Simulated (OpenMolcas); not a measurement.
# C2H3N (acetonitrile): levels of theory compared

Wanted: a comparison of 6 runs (HF/def2-TZVP, B3LYP/6-31G*, B2PLYP/def2-TZVP, revPBE/def2-TZVP, MP2/def2-TZVP, CCSD(T)/def2-TZVP) of C2H3N (acetonitrile). 

Program for the calculation: OpenMolcas 26.06.

1 further run of the same task is left out (set aside as unsound or not needed).

**Experimental background.**

The values are for the free molecule in the gas phase, and each $\pm$ is one standard deviation. The rotational lines were measured on low-pressure vapour in absorption cells [1][2].

For the main isotopologue, the ground-state constant $B_0$ is $9198.899134 \pm 0.000011$ MHz [1] or $9198.899167 \pm 0.000011$ MHz [2]. The two differ by three times the quoted error, which is immaterial for a calculation. The axial constant $A_0$ is 158099 MHz [2].

$B_0$ is averaged over zero-point motion, whereas an optimised geometry gives the equilibrium constant $B_e$. One part of the difference can be read from experiment: exciting the CCN bend $\nu_8$ raises $B$ by $27.530277 \pm 0.000049$ MHz [2]. As this mode is doubly degenerate, its zero-point motion alone lifts $B_0$ by about 28 MHz to first order. The other modes contribute too, so this is not the whole correction.

Isotopic substitution tests the geometry atom by atom. $B_0$ is 9194.349983 MHz for CH$_3$$^{13}$CN, 8933.309412 MHz for $^{13}$CH$_3$CN and 8922.038611 MHz for CH$_3$C$^{15}$N, all to better than 0.0001 MHz [1]. The nitrile carbon lies close to the centre of mass, so replacing it changes $B_0$ by only 4.55 MHz, against 265.59 MHz for the methyl carbon. The asymmetric top CH$_2$DCN has $A_0 = 121074.677 \pm 0.020$, $B_0 = 8759.19794 \pm 0.00023$ and $C_0 = 8608.54255 \pm 0.00024$ MHz, in Watson's S reduction [1].

The $^{14}$N quadrupole coupling $eQq$ along the symmetry axis is $-4.22324 \pm 0.0011$ MHz [1] or $-4.22308 \pm 0.0011$ MHz [2]. The fit in [1] relies on earlier hyperfine data, so the closeness of the two values should not be read as independent confirmation. To compare it with a computed field gradient, a value for the nuclear quadrupole moment must be chosen.

The bend $\nu_8$ lies at $365.024365 \pm 0.000009$ cm$^{-1}$ [2]. Its overtone is split into an $l=0$ level at $716.75042 \pm 0.00013$ cm$^{-1}$ and an $l=2$ level at $739.148225 \pm 0.000056$ cm$^{-1}$ [2]. A harmonic calculation places both at exactly twice the fundamental; the measured levels lie about 13 cm$^{-1}$ below and 9 cm$^{-1}$ above that point, so the splitting of 22.40 cm$^{-1}$ tests only an anharmonic treatment. The CC stretch $\nu_4$ at 920.290 cm$^{-1}$ and the CH$_3$ rock $\nu_7$ at 1041.855 cm$^{-1}$ are quoted from earlier work [2]. These two are anharmonic fundamentals, so computed harmonic frequencies should come out somewhat higher.

Sources

[1] "Rotational spectra of isotopic species of methyl cyanide, CH$_3$CN, in their ground vibrational states up to terahertz frequencies" (2009, arXiv:0910.3111)
[2] "Rotational spectroscopy as a tool to investigate interactions between vibrational polyads in symmetric top molecules: low-lying states $v_8 \le 2$ of methyl cyanide, CH$_3$CN" (2015, arXiv:1502.06867)

This is context; the session makes no direct comparison.

### Step 1. Starting point

C2H3N: 6 atoms, total charge 0, spin state singlet. As SMILES, `CC#N`. The C1–C2 distance was set to 2.174 Å, away from the relaxed value. At this shape a bond of the SMILES string is far longer than usual.

Bond lengths: C2–N3 1.149 Å, C1–H4 1.091 Å, C1–H5 1.091 Å, C1–H6 1.091 Å. Angles: H4–C1–H5 108.8°, H4–C1–H6 108.8°, H5–C1–H6 108.8°. A long bond or contact: C1–C2 2.174 Å.

### Step 2. The energy at HF/def2-TZVP (run 1)

File geom.xyz:

```xyz
6

C     -0.698877     0.834063    -0.533050
C      0.554920    -0.662210     0.423280
N      1.217610    -1.453160     0.928690
H     -0.301817     1.081523    -1.518610
H     -1.714957     0.453813    -0.648000
H     -0.728627     1.741013     0.072570
```

File job.input:

```
* C2H3N Hartree-Fock
&gateway
baslib=$CurrDir
coord=geom.xyz
basis=def2-TZVP
group=NoSym
&seward
&scf
thresholds=1e-10 1e-07 1e-07 1e-05
prorbitals=1 1
```

The basis set def2-TZVP is read from a file made from the Basis Set Exchange's data (not shown).

Launch:

```sh
export MOLCAS_MEM=1860
pymolcas job.input > job.log
```

The log of the run:

```text
--- Start Module: gateway ---
[...]
--- Stop Module: gateway /rc=_RC_ALL_IS_WELL_ ---
--- Start Module: seward ---
[...]
      Basis functions          111
--- Stop Module: seward /rc=_RC_ALL_IS_WELL_ ---
[...]
--- Start Module: scf ---
[...]
       Convergence after  14 Iterations
[...]
::    Total SCF energy                               -131.8611572960
[...]
      Total spin, S                                     0.0000000000
[...]
      Total electronic charge=   22.000000
      Total            charge=   -0.000000
[...]
      Dipole Moment (debye):
      Origin of the operator (angstrom)=    0.3060   -0.3652    0.2334
                   X= -3.7565E+00               Y=  4.4831E+00               Z= -2.8652E+00           Total=  6.5130E+00
      Quadrupole Moment (debye*angstrom):
[...]
--- Stop Module: scf /rc=_RC_ALL_IS_WELL_ ---
[...]
```

Wall time 14 s (1 thread of Intel Xeon Platinum 8488C (Sapphire Rapids), shared host); peak memory 0.66 GiB.

### Step 3. The energy at B3LYP/6-31G(d) (Cartesian functions) (run 2)

File struct.xyz:

```xyz
6

C     -0.698877     0.834063    -0.533050
C      0.554920    -0.662210     0.423280
N      1.217610    -1.453160     0.928690
H     -0.301817     1.081523    -1.518610
H     -1.714957     0.453813    -0.648000
H     -0.728627     1.741013     0.072570
```

File mol.inp:

```
* C2H3N Kohn-Sham DFT

&gateway
 baslib = $CurrDir
 coord = struct.xyz
 basis = 6-31Gs
 group = NoSym

&seward
 gridinput
 Grid=UltraFine
 End of Grid

&scf
 ksdft = B3LYP
 thresholds = 1e-10 1e-07 1e-07 1e-05
 prorbitals = 1 1
```

The basis set 6-31G* is read from a file made from the Basis Set Exchange's data (not shown).

Launch:

```sh
export MOLCAS_MEM=1860
pymolcas mol.inp > mol.log
```

The log of the run:

```text
--- Start Module: gateway ---
[...]
--- Stop Module: gateway /rc=_RC_ALL_IS_WELL_ ---
--- Start Module: seward ---
[...]
      Basis functions           51
--- Stop Module: seward /rc=_RC_ALL_IS_WELL_ ---
--- Start Module: scf ---
[...]
       Convergence after  15 Iterations
[...]
::    Total KS-DFT energy                            -132.6477405723
[...]
      Total spin, S                                     0.0000000000
[...]
      Total electronic charge=   22.000000
      Total            charge=   -0.000000
[...]
      Dipole Moment (debye):
      Origin of the operator (angstrom)=    0.3060   -0.3652    0.2334
                   X= -2.9424E+00               Y=  3.5116E+00               Z= -2.2443E+00           Total=  5.1015E+00
      Quadrupole Moment (debye*angstrom):
[...]
--- Stop Module: scf /rc=_RC_ALL_IS_WELL_ ---
[...]
```

Run time: 9.6 s. Hardware: 1 thread of Intel Xeon Platinum 8488C (Sapphire Rapids), shared host; peak memory 0.38 GiB.

### Step 4. A single-point energy at B2PLYP/def2-TZVP (run 3)

File test.inp:

```
* C2H3N Kohn-Sham DFT
>>> EXPORT MOLCAS_PRINT=2

&GATEWAY
 BasLib = $CurrDir
 Coord
 6
 angstrom
 C       -0.698877       0.834063      -0.533050
 C        0.554920      -0.662210       0.423280
 N        1.217610      -1.453160       0.928690
 H       -0.301817       1.081523      -1.518610
 H       -1.714957       0.453813      -0.648000
 H       -0.728627       1.741013       0.072570
 Basis = def2-TZVP
 Group = NoSym

&SEWARD
 GridInput
 Grid=UltraFine
 End of Grid

&SCF
 KSDFT = B2PLYP_SCF
 Thresholds = 1e-10 1e-07 1e-07 1e-05
 PrOrbitals = 1

&MBPT2
 Frozen = 3
```

The basis set def2-TZVP is read from a file made from the Basis Set Exchange's data (not shown).

Launch:

```sh
export MOLCAS_MEM=1860
pymolcas test.inp > test.log
```

The log of the run:

```text
--- Start Module: gateway ---
[...]
--- Stop Module: gateway /rc=_RC_ALL_IS_WELL_ ---
[...]
      Basis functions          111
[...]
--- Start Module: scf ---
[...]
       Convergence after  14 Iterations
[...]
::    Total KS-DFT energy                            -132.4135838386
[...]
      Total spin, S                                     0.0000000000
[...]
      Total electronic charge=   22.000000
      Total            charge=   -0.000000
[...]
      Dipole Moment (debye):
      Origin of the operator (angstrom)=    0.3060   -0.3652    0.2334
                   X= -3.3764E+00               Y=  4.0294E+00               Z= -2.5752E+00           Total=  5.8539E+00
      Quadrupole Moment (debye*angstrom):
[...]
--- Stop Module: scf /rc=_RC_ALL_IS_WELL_ ---
[...]
--- Start Module: mbpt2 ---
[...]
 ###    WARNING: MP2 implementation intended for RHF references only         ###
 ###############################################################################
MBPT2 WARNING: Reference function according to RunFile:KS-DFT
I'll assume you know what you're doing and continue
WARNING!
Default frozen orbitals as non valence orbitals is overwritten by user input.
Default values:   3
[...]
       Reference weight ( Cref**2 )         =        0.76172
::    Total MBPT2 energy                             -133.0515041635
[...]
      Total MBPT2 calculations                           0.49      0.54
--- Stop Module: mbpt2 /rc=_RC_ALL_IS_WELL_ ---
[...]
```

It took 31 s on 1 thread of Intel Xeon Platinum 8488C (Sapphire Rapids), shared host; peak memory 0.66 GiB.

Runs 4 to 5 aren't shown in full; the table further down has their settings and results.

### Step 5. A single-point energy at CCSD(T)/def2-TZVP (Cholesky decomposition) (run 6)

File job.input:

```
>>> EXPORT MOLCAS_PRINT=2

&GATEWAY
 BasLib = $CurrDir
 BasisSet
 C.def2-TZVP....
 C1 -0.698877 0.834063 -0.533050 angstrom
 C2 0.554920 -0.662210 0.423280 angstrom
 End of Basis
 BasisSet
 N.def2-TZVP....
 N3 1.217610 -1.453160 0.928690 angstrom
 End of Basis
 BasisSet
 H.def2-TZVP....
 H4 -0.301817 1.081523 -1.518610 angstrom
 H5 -1.714957 0.453813 -0.648000 angstrom
 H6 -0.728627 1.741013 0.072570 angstrom
 End of Basis

&SEWARD
 High

&SCF
 Thresholds = 1e-10 1e-07 1e-07 1e-05
 PrOrbitals = 1

&CHCC
 Frozen = 3
 Threshold = 1e-08
 MaxIterations = 80

&CHT3
 Frozen = 3
```

The basis set def2-TZVP is read from a file made from the Basis Set Exchange's data (not shown).

Launch:

```sh
export MOLCAS_MEM=1860
pymolcas job.input > job.log
```

The log of the run:

```text
--- Start Module: gateway ---
[...]
--- Stop Module: gateway /rc=_RC_ALL_IS_WELL_ ---
[...]
      Basis functions          111
[...]
       Convergence after  14 Iterations
[...]
::    Total SCF energy                               -131.8611572924
[...]
      Total spin, S                                     0.0000000000
[...]
      Total electronic charge=   22.000000
      Total            charge=   -0.000000
[...]
      Dipole Moment (debye):
      Origin of the operator (angstrom)=    0.3060   -0.3652    0.2334
                   X= -3.7565E+00               Y=  4.4831E+00               Z= -2.8652E+00           Total=  6.5130E+00
      Quadrupole Moment (debye*angstrom):
[...]
--- Start Module: chcc ---
[...]
--- Stop Module: chcc /rc=_RC_ALL_IS_WELL_ ---
[...]
--- Start Module: cht3 ---
[...]
--- Stop Module: cht3 /rc=_RC_ALL_IS_WELL_ ---
[...]
```

It took 12 min on 1 thread of Intel Xeon Platinum 8488C (Sapphire Rapids), shared host; peak memory 0.25 GiB.

### Step 6. The series

| run | level | Cartesian functions | integration grid | energy (Eh) | dipole moment (D) of the reference | HOMO energy (eV) | LUMO energy (eV) | wall time |
| --- | --- | --- | --- | --- | --- | --- | --- | --- |
| 1 | HF/def2-TZVP | no | – | -131.861157 | 6.51 | -12.38 | 1.20 | 14 s |
| 2 | B3LYP/6-31G* (Cartesian functions) | yes | UltraFine | -132.647741 | 5.10 | -8.96 | -2.69 | 9.6 s |
| 3 | B2PLYP/def2-TZVP | no | UltraFine | -132.585822 | 5.85 | -10.60 | -1.35 | 31 s |
| 4 | revPBE/def2-TZVP | no | UltraFine | -132.670013 | 4.85 | -8.22 | -3.77 | 36 s |
| 5 | MP2/def2-TZVP | no | – | -132.367331 | 6.51 | -12.38 | 1.20 | 17 s |
| 6 | CCSD(T)/def2-TZVP (Cholesky decomposition) | no | – | -132.417637 | 6.51 | -12.38 | 1.20 | 12 min |

### Step 7. Summary of results

| quantity | value |
| --- | --- |
| run 6: total energy | -132.41764 Eh |
| run 6: dipole moment (mean-field density) | 6.51 D |
| run 6: HOMO energy (Hartree–Fock orbitals) | -12.38 eV |
| run 6: LUMO energy (Hartree–Fock orbitals) | 1.20 eV |
| run 6: HOMO–LUMO gap (Hartree–Fock orbitals) | 13.58 eV |
| run 6: correlation energy (3 core orbitals frozen) | -556.5 mEh |
| run 6: (T) correction | -28.34 mEh |

**Reading.** Below the HF energy at the same shape and in the same basis (def2-TZVP): MP2 -506.2 mEh; CCSD(T) -556.5 mEh. Over runs 1, 2, 3, 4 the dipole moment (its size) runs from 4.85 D (revPBE/def2-TZVP) to 6.51 D (HF/def2-TZVP). Over runs 1, 2, 3, 4 the HOMO–LUMO gap runs from 4.45 eV (revPBE/def2-TZVP) to 13.58 eV (HF/def2-TZVP). Exact exchange widens orbital gaps. For B2PLYP the log adds the whole second-order term; the table takes 0.27 of it, as the functional is defined. Totals of different functionals can't be ranked against each other. All runs together took 14 min, the longest 12 min.
